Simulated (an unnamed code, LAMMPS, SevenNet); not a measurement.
# fcc Ni, vacancy formation energy

Reference value: 1.79 eV (measured, not corrected to a static lattice, monovacancy; as tabulated in Nandi et al. (2010), arXiv:0904.3859).

| level (code) | value (eV) |
|---|---|
| ADP Ni.adp (LAMMPS) | 1.64 |
| SevenNet-0 | 1.30 |
| SevenNet-l3i5 | 1.33 |
| PBE (unnamed code) | 1.47 |
| r²SCAN (unnamed code) | ___ |

Problem. Complete the blanks.

Solution. 
- r²SCAN (unnamed code), value (eV): 1.52

Differences against the reference: ADP Ni.adp -0.15 eV, SevenNet-0 -0.49 eV, SevenNet-l3i5 -0.46 eV, PBE -0.32 eV, r²SCAN -0.27 eV.

Leaving aside ADP Ni.adp (such potentials are often fitted to it): Closest of the ranked levels: r²SCAN (-0.27 eV). Once the reference is moved by up to 0.20 eV (a margin picked here for doubts on the reference and the settings, and for temperature and zero-point motion) and values within 0.033 eV count as equal, the farthest can be SevenNet-0 (-0.49 eV) or SevenNet-l3i5 (-0.46 eV). All 4 levels lie below the reference.

Sites in the supercell: ADP Ni.adp 256, SevenNet-0 108, SevenNet-l3i5 108, PBE 256, r²SCAN 256. Each level is taken at its own relaxed cell. The unnamed code's density-functional and Hartree–Fock values are scalar-relativistic unless marked +SOC, with PAW data made under PBE.

Empirical potentials (ADP Ni.adp) are fitted to chosen data: where that held the value shown, agreement is built in, and what lay outside the fit can be far off. Machine-learned potentials (SevenNet-0, SevenNet-l3i5) are trained on DFT data: a solid inside that data is no test of them.

Differences are worked out from the printed values.
